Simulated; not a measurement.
With plane-wave PAW PBE, Rh in the fcc (Cu type) structure (Fm-3m) relaxes to a = 3.830 Å. Rh has 12 nearest neighbours from 2.71 Å (cuboctahedral).

Electronic character: metallic (no gap).

Measured, for comparison: a (Å) 3.794 [static lattice; 0 K; as given in Daniel Mejia-Rodriguez, S. B. Trickey, Physical review. B. (2018), arXiv:1807.09216] against 3.830. The calculation is for a static lattice.

The PBE relaxation kept the symmetry of its start. No spin polarisation was allowed. Spin–orbit coupling is left out wherever it is not named.

Potentials: the earlier of the program's two PAW sets.
